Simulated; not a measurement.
Chalcopyrite AgGaS₂ was calculated with r²SCAN (plane waves, PAW).

Numerical settings: plane-wave cutoff 560 eV, 8×8×8 k mesh, Fermi–Dirac smearing 0.01 eV, no spin polarisation, scalar-relativistic PAW data made under PBE.

Shape and atoms are relaxed at each volume.

The direct gap at Γ against volume; x = 100 ln(V/21.523 Å³). One gap is withheld.

```
V (Å³/atom)      x  gap (eV)
-----------  -----  --------
20.662       -4.08     1.704
21.092       -2.02     1.634
21.523        0.00     1.568
21.953        1.98     1.506
22.383        3.92         ?
```

Task: Fit a straight line to the rows shown, give the volume deformation potential and predict the withheld gap.

Result: Means of the 4 rows: x̄ = -1.030, ȳ = 1.6030 eV. Σ(x − x̄)(y − ȳ) = -0.6668 and Σ(x − x̄)² = 20.404, so the slope is -0.0327 eV per unit of x, and dE_g/d ln V = -3.3 eV. At x = 3.92: 1.6030 + (-0.0327) × (3.92 − (-1.030)) = 1.441 eV. The run gives 1.448 eV, 0.007 eV above the line, as the curve bends the same way over all rows.

Measured, for comparison: band gap 2.73 eV (temperature not stated, not corrected to a static lattice, direct or pseudo-direct at Γ; as tabulated in Ghosh et al. (2024), arXiv:2401.16805).

Spin–orbit coupling is not included.
